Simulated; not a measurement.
# SiNH (singlet): from Hartree-Fock to the top rungs at distance Si1–H3 = 4.977 Å, 6-31G

How much of the correlation energy of SiNH (singlet) does each wave-function method recover here?

The runs use an electronic-structure code, Gaussian basis; 6-31G, core rule «outside noble gas», up to 6 orbitals frozen.

Plan: UHF; CCSD(T) on RHF; CCSD(T) on UHF; BCCD(T) on RHF; CISD; CCSDT(Q) on RHF; CCSDT(Q) on UHF; CISDTQ; CCSDTQ on RHF; CASSCF and MRCISD+Q, 2 electrons in 2 orbitals; CASSCF and NEVPT2, 2 electrons in 2 orbitals; CASSCF and MRCISD+Q, 10 electrons in 9 orbitals; CASSCF and NEVPT2, 10 electrons in 9 orbitals; Full CI.

19 further runs of the same task are left out: 2 for a known fault of the program, 10 that didn't finish, 7 set aside as unsound or not needed.

## 1. The geometry

The geometry derives from a PBE0/def2-TZVP stationary point (not a proven minimum). One bond is set to the value named and the two fragments are kept rigid.

3 atoms, charge 0, spin multiplicity 1.

Atoms are counted from 1 here; the program's logs count them from 0.

Bond lengths: Si1–N2 1.557 Å.

In the tables R marks a restricted determinant and U an unrestricted one; 'pair' is the active space of 2 electrons in 2 orbitals; 'valence' is the active space of 10 electrons in 9 orbitals; energies count from the table's Hartree-Fock row.

## 2. UHF

in.yaml

```yaml
crystal:
  periodic: [false, false, false]
  atoms:
    - {symbol: Si, position_ang: [0.000000, 0.000000, -1.140022]}
    - {symbol: N, position_ang: [0.000000, 0.000000, -2.696957]}
    - {symbol: H, position_ang: [0.000000, 0.000000, 3.836978]}
basis:
  gaussian: {orbitals: 6-31G}
magnetization: {spin_polarized: true, initial_magnetization: 0}
hamiltonian: {xc: hf}
output: {orbitals: {seedname: orbitals}}
```

Launch:

```
$ dft run in.yaml --threads 1 --pin off --events-out ev --progress --plain --max-ram 2393MiB
```

Log:

```text
Functional definition: HF
  name "HF"
  cite "Fock, Z. Phys. 61, 126 (1930) doi:10.1007/BF01340294"
  parent pbe
  exchange = exact_x
  correlation = 0
305 factors; integrals over basis functions are off by at most 2.2e-4 eV
mean field evaluation 1: about -9333.4386 eV, gradient 4.0e1 eV
mean field evaluation 2: about -9333.4805 eV, gradient 4.0e1 eV
mean field evaluation 4: about -9339.1476 eV, gradient 2.1e1 eV
mean field evaluation 8: about -9344.8775 eV, gradient 9.8e0 eV
mean field evaluation 16: about -9345.9219 eV, gradient 1.2e-1 eV
mean field evaluation 32: about -9352.4808 eV, gradient 6.9e-3 eV
mean field evaluation 64: about -9349.7818 eV, gradient 1.3e1 eV
mean field evaluation 96: about -9352.1652 eV, gradient 2.0e0 eV
mean field evaluation 128: about -9352.0822 eV, gradient 2.3e0 eV
mean field evaluation 160: about -9346.3556 eV, gradient 1.4e1 eV
mean field evaluation 192: about -9348.8425 eV, gradient 1.2e0 eV
mean field evaluation 224: about -9352.3272 eV, gradient 1.0e0 eV
mean field evaluation 256: about -9345.9221 eV, gradient 8.1e-6 eV
mean field -9352.48082516 eV, -343.6973309855 hartree, gradient 2.2e-5 eV, S^2 1.527392; 9 other end points of the search recorded, 0 dependent functions left out
reference -9352.48082516 eV, -343.6973309855 hartree; 11, 11 occupied and 13, 13 virtual orbitals, 305 factors
Total energy: -9352.48082516 eV, -343.6973309855 hartree
```

Wall time 0.51 s (1 thread of Arm Neoverse V1, shared host).

From the report: ⟨S²⟩ of the determinant 1.527 (pure singlet: 0.00). The determinant is far from a pure spin state, so its energy mixes those of several spin states (harmless only where they are near-degenerate, as at dissociation).

The unrestricted solution breaks the spin symmetry, so the restricted determinant is unstable here.

## 3. CCSD(T) on RHF

in.yaml: that of step 2 with these lines changed.

```diff
@@ -8,4 +8,3 @@
   gaussian: {orbitals: 6-31G}
-magnetization: {spin_polarized: true, initial_magnetization: 0}
-hamiltonian: {xc: hf}
-output: {orbitals: {seedname: orbitals}}
+magnetization: {spin_polarized: false}
+correlation: {method: ccsd_t, electrons: outside_noble_gas}
```

The command is unchanged.

Log (excerpt; [...] marks lines left out):

```text
Functional definition: HF
  name "HF"
  cite "Fock, Z. Phys. 61, 126 (1930) doi:10.1007/BF01340294"
  parent pbe
[...]
305 factors; integrals over basis functions are off by at most 2.2e-4 eV
[...]
mean field -9346.10221332 eV, -343.4629213237 hartree, gradient 4.6e-6 eV, S^2 0.000000; 15 other end points of the search recorded, 0 dependent functions left out; unrestricted orbitals would lower it
[...]
determinant -9346.10221332 eV, -343.4629213237 hartree, with singles and doubles -9354.29188332 eV, -343.7638861453 hartree
determinant -9345.92207784 eV, -343.4563014673 hartree, with singles and doubles -9355.00964657 eV, -343.7902634583 hartree
determinant -9345.67251840 eV, -343.4471303269 hartree, with singles and doubles -9354.90736681 eV, -343.7865047462 hartree
determinant -9341.70677783 eV, -343.3013920491 hartree, with no singles and doubles
determinant -9336.48067905 eV, -343.1093364611 hartree, with no singles and doubles
determinant -9345.92207784 eV, -343.4563014673 hartree, with singles and doubles -9356.17568706 eV, -343.8331146559 hartree
determinant -9345.67251840 eV, -343.4471303269 hartree, with singles and doubles -9356.16600244 eV, -343.8327587525 hartree
unrestricted determinant -9352.48082516 eV, -343.6973309855 hartree, S^2 1.5274
6 core orbitals not correlated: weight in the atoms' cores, before any rotation towards them, 1.000 or more for the frozen orbitals, at most 0.000 for the correlated occupied ones
reference -9345.92207784 eV, -343.4563014673 hartree; 5, 5 occupied and 13, 13 virtual orbitals, 305 factors
second order -12.05320484 eV of doubles, -0.00000000 eV of singles
cycle   1  -6.75127448 eV  change    -1.6e0 eV  update   1.7e-1
[...]
cycle  23  -10.25360247 eV  change    2.9e-6 eV  update   3.5e-7
perturbative correction -2.01629266 eV, -0.0740973887 hartree
WARN: the results are in doubt because among natural orbitals full CI differs from the method by +0.796 eV
Total energy: -9358.19197298 eV, -343.9072117966 hartree
In doubt: among natural orbitals full CI differs from the method by +0.796 eV
```

It took 1.6 s on 1 thread of Arm Neoverse V1, shared host.

From the report: correlation -12.2699 eV; T1 0.061; largest double amplitude 0.90. Mind the lines of doubt at the end of the log.

## 4. CCSD(T) on UHF

in.yaml: that of step 3 with these lines changed.

```diff
@@ -8,3 +8,3 @@
   gaussian: {orbitals: 6-31G}
-magnetization: {spin_polarized: false}
+magnetization: {spin_polarized: true, initial_magnetization: 0}
 correlation: {method: ccsd_t, electrons: outside_noble_gas}
```

Same command.

Log (excerpt; [...] marks lines left out):

```text
Functional definition: HF
  name "HF"
  cite "Fock, Z. Phys. 61, 126 (1930) doi:10.1007/BF01340294"
  parent pbe
[...]
305 factors; integrals over basis functions are off by at most 2.2e-4 eV
[...]
mean field -9352.48082516 eV, -343.6973309855 hartree, gradient 5.9e-6 eV, S^2 1.527391; 19 other end points of the search recorded, 0 dependent functions left out
determinant -9352.48082516 eV, -343.6973309855 hartree, with singles and doubles -9356.87355750 eV, -343.8587609215 hartree
determinant -9352.17517692 eV, -343.6860986199 hartree, with singles and doubles -9356.10284995 eV, -343.8304379415 hartree
determinant -9351.55841003 eV, -343.6634328546 hartree, with singles and doubles -9356.80357787 eV, -343.8561892173 hartree
determinant -9352.48082516 eV, -343.6973309855 hartree, with singles and doubles -9356.89197958 eV, -343.8594379204 hartree
determinant -9351.55841003 eV, -343.6634328546 hartree, with singles and doubles -9356.77793567 eV, -343.8552468840 hartree
determinant -9345.92207784 eV, -343.4563014673 hartree, with singles and doubles -9355.00964821 eV, -343.7902635184 hartree
6 core orbitals not correlated: weight in the atoms' cores, before any rotation towards them, 1.000 or more for the frozen orbitals, at most 0.000 for the correlated occupied ones
reference -9352.48082516 eV, -343.6973309855 hartree; 5, 5 occupied and 13, 13 virtual orbitals, 305 factors
second order -3.44562807 eV of doubles, -0.00000000 eV of singles
cycle   1  -4.41115172 eV  change    2.7e-6 eV  update   4.0e-6
cycle   2  -4.41114460 eV  change    7.1e-6 eV  update   3.3e-6
perturbative correction -0.18333772 eV, -0.0067375370 hartree
WARN: the results are in doubt because among natural orbitals full CI differs from the method by -0.085 eV
Total energy: -9357.07530748 eV, -343.8661750964 hartree
In doubt: among natural orbitals full CI differs from the method by -0.085 eV
```

Run time: 2.8 s. Hardware: 1 thread of Arm Neoverse V1, shared host.

From the report: ⟨S²⟩ of the determinant 1.527 (pure singlet: 0.00); correlation -4.5945 eV; T1 0.090; largest double amplitude 0.11. The determinant is far from a pure spin state, so its energy mixes those of several spin states (harmless only where they are near-degenerate, as at dissociation). The program marks this result as in doubt; its last lines say why.

## 5. BCCD(T) on RHF

in.yaml: that of step 4 with these lines changed.

```diff
@@ -8,3 +8,3 @@
   gaussian: {orbitals: 6-31G}
-magnetization: {spin_polarized: true, initial_magnetization: 0}
-correlation: {method: ccsd_t, electrons: outside_noble_gas}
+magnetization: {spin_polarized: false}
+correlation: {method: bccd_t, electrons: outside_noble_gas}
```

Launched as before.

Log (excerpt; [...] marks lines left out):

```text
Functional definition: HF
  name "HF"
  cite "Fock, Z. Phys. 61, 126 (1930) doi:10.1007/BF01340294"
  parent pbe
[...]
305 factors; integrals over basis functions are off by at most 2.2e-4 eV
[...]
mean field -9346.10221332 eV, -343.4629213237 hartree, gradient 4.6e-6 eV, S^2 0.000000; 15 other end points of the search recorded, 0 dependent functions left out; unrestricted orbitals would lower it
[...]
determinant -9346.10221332 eV, -343.4629213237 hartree, with singles and doubles -9354.29188332 eV, -343.7638861453 hartree
determinant -9345.92207784 eV, -343.4563014673 hartree, with singles and doubles -9355.00964657 eV, -343.7902634583 hartree
determinant -9345.67251840 eV, -343.4471303269 hartree, with singles and doubles -9354.90736681 eV, -343.7865047462 hartree
determinant -9341.70677783 eV, -343.3013920491 hartree, with no singles and doubles
determinant -9336.48067905 eV, -343.1093364611 hartree, with no singles and doubles
determinant -9345.92207784 eV, -343.4563014673 hartree, with singles and doubles -9356.17568706 eV, -343.8331146559 hartree
determinant -9345.67251840 eV, -343.4471303269 hartree, with singles and doubles -9356.16600244 eV, -343.8327587525 hartree
unrestricted determinant -9352.48082516 eV, -343.6973309855 hartree, S^2 1.5274
6 core orbitals not correlated: weight in the atoms' cores, before any rotation towards them, 1.000 or more for the frozen orbitals, at most 0.000 for the correlated occupied ones
reference -9345.92207784 eV, -343.4563014673 hartree; 5, 5 occupied and 13, 13 virtual orbitals, 305 factors
second order -12.05320484 eV of doubles, -0.00000000 eV of singles
cycle   1  -10.29284112 eV  change   -3.9e-2 eV  update   1.1e-1
[...]
cycle  19  -10.27459534 eV  change    6.8e-6 eV  update   6.6e-7
perturbative correction -1.89567952 eV, -0.0696649372 hartree
WARN: the results are in doubt because among natural orbitals full CI differs from the method by +0.521 eV
Total energy: -9358.09235270 eV, -343.9035508188 hartree
In doubt: among natural orbitals full CI differs from the method by +0.521 eV
```

It took 1.7 s on 1 thread of Arm Neoverse V1, shared host.

From the report: correlation -12.1703 eV; largest double amplitude 0.89. Mind the lines of doubt at the end of the log.

## 6. CISD

in.yaml: that of step 5 with these lines changed.

```diff
@@ -8,3 +8,2 @@
   gaussian: {orbitals: 6-31G}
-magnetization: {spin_polarized: false}
-correlation: {method: bccd_t, electrons: outside_noble_gas}
+correlation: {active_space: {ras: {orbitals: [5, 0, 13], electrons: 10, max_holes: 2, max_particles: 2}, fixed_orbitals: true}}
```

Launched as before.

Log (excerpt; [...] marks lines left out):

```text
Functional definition: HF
  name "HF"
  cite "Fock, Z. Phys. 61, 126 (1930) doi:10.1007/BF01340294"
  parent pbe
[...]
305 factors; integrals over basis functions are off by at most 2.2e-4 eV
[...]
mean field -9346.10221332 eV, -343.4629213237 hartree, gradient 4.6e-6 eV, S^2 0.000000; 15 other end points of the search recorded, 0 dependent functions left out
reference -9346.10221332 eV, -343.4629213237 hartree; 11, 11 occupied and 13, 13 virtual orbitals, 305 factors
state -9353.98099601 eV, -343.7524612474 hartree
Total energy: -9353.98099601 eV, -343.7524612474 hartree
```

It took 0.66 s on 1 thread of Arm Neoverse V1, shared host.

From the report: 3,236 determinants.

## 7. CCSDT(Q) on RHF

in.yaml: that of step 6 with these lines changed.

```diff
@@ -8,2 +8,3 @@
   gaussian: {orbitals: 6-31G}
-correlation: {active_space: {ras: {orbitals: [5, 0, 13], electrons: 10, max_holes: 2, max_particles: 2}, fixed_orbitals: true}}
+magnetization: {spin_polarized: false}
+correlation: {method: ccsdt_q, electrons: outside_noble_gas}
```

Same command.

Log (excerpt; [...] marks lines left out):

```text
Functional definition: HF
  name "HF"
  cite "Fock, Z. Phys. 61, 126 (1930) doi:10.1007/BF01340294"
  parent pbe
[...]
497 factors; integrals over basis functions are off by at most 4.5e-8 eV
[...]
mean field -9346.10231737 eV, -343.4629251478 hartree, gradient 6.6e-6 eV, S^2 0.000000; 16 other end points of the search recorded, 0 dependent functions left out; unrestricted orbitals would lower it
[...]
determinant -9346.10231737 eV, -343.4629251478 hartree, with singles and doubles -9354.29199245 eV, -343.7638901556 hartree
determinant -9345.92217839 eV, -343.4563051622 hartree, with singles and doubles -9355.00975951 eV, -343.7902676085 hartree
determinant -9345.67262480 eV, -343.4471342371 hartree, with singles and doubles -9354.90748653 eV, -343.7865091460 hartree
determinant -9341.70678835 eV, -343.3013924356 hartree, with no singles and doubles
determinant -9336.48079220 eV, -343.1093406192 hartree, with no singles and doubles
determinant -9345.92217839 eV, -343.4563051622 hartree, with singles and doubles -9356.17579369 eV, -343.8331185742 hartree
determinant -9345.67262480 eV, -343.4471342371 hartree, with singles and doubles -9356.16612338 eV, -343.8327631969 hartree
unrestricted determinant -9352.48093985 eV, -343.6973352004 hartree, S^2 1.5274
6 core orbitals not correlated: weight in the atoms' cores, before any rotation towards them, 1.000 or more for the frozen orbitals, at most 0.000 for the correlated occupied ones
reference -9345.92217839 eV, -343.4563051622 hartree; 5, 5 occupied and 13, 13 virtual orbitals, 497 factors
second order -12.05331338 eV of doubles, -0.00000000 eV of singles
cycle   1  -6.75128960 eV  change    -1.6e0 eV  update   1.7e-1
[...]
cycle  32  -11.18898945 eV  change   -4.3e-7 eV  update   6.9e-8
perturbative correction -0.17545328 eV, -0.0064477892 hartree
WARN: these amplitudes may be one of several solutions (largest doubles amplitude 1.00, level shift 12.82 eV)
Total energy: -9357.28662112 eV, -343.8739407294 hartree
```

Wall time 3 s (1 thread of Arm Neoverse V1, shared host).

From the report: correlation -11.3644 eV; T1 0.058; largest double amplitude 1.00. The report flags that the cluster equations may have other roots.

## 8. CCSDT(Q) on UHF

in.yaml: that of step 7 with these lines changed.

```diff
@@ -8,3 +8,3 @@
   gaussian: {orbitals: 6-31G}
-magnetization: {spin_polarized: false}
+magnetization: {spin_polarized: true, initial_magnetization: 0}
 correlation: {method: ccsdt_q, electrons: outside_noble_gas}
```

The command is unchanged.

Log (excerpt; [...] marks lines left out):

```text
Functional definition: HF
  name "HF"
  cite "Fock, Z. Phys. 61, 126 (1930) doi:10.1007/BF01340294"
  parent pbe
[...]
497 factors; integrals over basis functions are off by at most 4.5e-8 eV
[...]
mean field -9352.48093986 eV, -343.6973352004 hartree, gradient 4.8e-6 eV, S^2 1.527387; 20 other end points of the search recorded, 0 dependent functions left out
determinant -9352.48093986 eV, -343.6973352004 hartree, with singles and doubles -9356.87367214 eV, -343.8587651342 hartree
determinant -9352.17527820 eV, -343.6861023419 hartree, with singles and doubles -9356.10295782 eV, -343.8304419057 hartree
determinant -9351.55851247 eV, -343.6634366192 hartree, with singles and doubles -9356.80369797 eV, -343.8561936312 hartree
determinant -9352.48093986 eV, -343.6973352004 hartree, with singles and doubles -9356.89209647 eV, -343.8594422161 hartree
determinant -9351.55851247 eV, -343.6634366192 hartree, with singles and doubles -9356.77805136 eV, -343.8552511355 hartree
determinant -9345.92217839 eV, -343.4563051622 hartree, with singles and doubles -9355.00975756 eV, -343.7902675371 hartree
6 core orbitals not correlated: weight in the atoms' cores, before any rotation towards them, 1.000 or more for the frozen orbitals, at most 0.000 for the correlated occupied ones
reference -9352.48093986 eV, -343.6973352004 hartree; 5, 5 occupied and 13, 13 virtual orbitals, 497 factors
second order -3.44564474 eV of doubles, -0.00000000 eV of singles
cycle   1  -3.54258744 eV  change   -9.7e-2 eV  update   1.3e-1
[...]
cycle  33  -4.68199174 eV  change   -9.4e-7 eV  update   3.2e-7
perturbative correction -0.05439653 eV, -0.0019990357 hartree
Total energy: -9357.21732813 eV, -343.8713942592 hartree
```

It took 7 s on 1 thread of Arm Neoverse V1, shared host.

From the report: ⟨S²⟩ of the determinant 1.527 (pure singlet: 0.00); correlation -4.7364 eV; T1 0.097; largest double amplitude 0.13. The determinant is far from a pure spin state, so its energy mixes those of several spin states (harmless only where they are near-degenerate, as at dissociation).

## 9. CISDTQ

in.yaml: that of step 8 with these lines changed.

```diff
@@ -8,3 +8,2 @@
   gaussian: {orbitals: 6-31G}
-magnetization: {spin_polarized: true, initial_magnetization: 0}
-correlation: {method: ccsdt_q, electrons: outside_noble_gas}
+correlation: {active_space: {ras: {orbitals: [5, 0, 13], electrons: 10, max_holes: 4, max_particles: 4}, fixed_orbitals: true}}
```

Same command.

Log (excerpt; [...] marks lines left out):

```text
Functional definition: HF
  name "HF"
  cite "Fock, Z. Phys. 61, 126 (1930) doi:10.1007/BF01340294"
  parent pbe
[...]
305 factors; integrals over basis functions are off by at most 2.2e-4 eV
[...]
mean field -9346.10221332 eV, -343.4629213237 hartree, gradient 4.6e-6 eV, S^2 0.000000; 15 other end points of the search recorded, 0 dependent functions left out
reference -9346.10221332 eV, -343.4629213237 hartree; 11, 11 occupied and 13, 13 virtual orbitals, 305 factors
state -9356.89044220 eV, -343.8593814227 hartree
Total energy: -9356.89044220 eV, -343.8593814227 hartree
```

It took 4.4 s on 1 thread of Arm Neoverse V1, shared host.

From the report: 551,334 determinants.

## 10. CCSDTQ on RHF

in.yaml: that of step 9 with these lines changed.

```diff
@@ -8,2 +8,3 @@
   gaussian: {orbitals: 6-31G}
-correlation: {active_space: {ras: {orbitals: [5, 0, 13], electrons: 10, max_holes: 4, max_particles: 4}, fixed_orbitals: true}}
+magnetization: {spin_polarized: false}
+correlation: {method: ccsdtq, electrons: outside_noble_gas}
```

Same command.

Log (excerpt; [...] marks lines left out):

```text
Functional definition: HF
  name "HF"
  cite "Fock, Z. Phys. 61, 126 (1930) doi:10.1007/BF01340294"
  parent pbe
[...]
497 factors; integrals over basis functions are off by at most 4.5e-8 eV
[...]
mean field -9346.10231737 eV, -343.4629251478 hartree, gradient 6.6e-6 eV, S^2 0.000000; 16 other end points of the search recorded, 0 dependent functions left out; unrestricted orbitals would lower it
[...]
determinant -9346.10231737 eV, -343.4629251478 hartree, with singles and doubles -9354.29199245 eV, -343.7638901556 hartree
determinant -9345.92217839 eV, -343.4563051622 hartree, with singles and doubles -9355.00975951 eV, -343.7902676085 hartree
determinant -9345.67262480 eV, -343.4471342371 hartree, with singles and doubles -9354.90748653 eV, -343.7865091460 hartree
determinant -9341.70678835 eV, -343.3013924356 hartree, with no singles and doubles
determinant -9336.48079220 eV, -343.1093406192 hartree, with no singles and doubles
determinant -9345.92217839 eV, -343.4563051622 hartree, with singles and doubles -9356.17579369 eV, -343.8331185742 hartree
determinant -9345.67262480 eV, -343.4471342371 hartree, with singles and doubles -9356.16612338 eV, -343.8327631969 hartree
unrestricted determinant -9352.48093985 eV, -343.6973352004 hartree, S^2 1.5274
6 core orbitals not correlated: weight in the atoms' cores, before any rotation towards them, 1.000 or more for the frozen orbitals, at most 0.000 for the correlated occupied ones
reference -9345.92217839 eV, -343.4563051622 hartree; 5, 5 occupied and 13, 13 virtual orbitals, 497 factors
second order -12.05331338 eV of doubles, -0.00000000 eV of singles
cycle   1  -6.75128900 eV  change    -1.6e0 eV  update   1.7e-1
[...]
cycle  33  -11.26902971 eV  change   -3.5e-8 eV  update   1.0e-7
WARN: these amplitudes may be one of several solutions (largest doubles amplitude 1.00, level shift 12.82 eV)
Total energy: -9357.19120810 eV, -343.8704343657 hartree
```

It took 20 s on 1 thread of Arm Neoverse V1, shared host.

From the report: correlation -11.2690 eV; T1 0.056; largest double amplitude 1.00. The report flags that the cluster equations may have other roots.

[end of part 1 of 2]
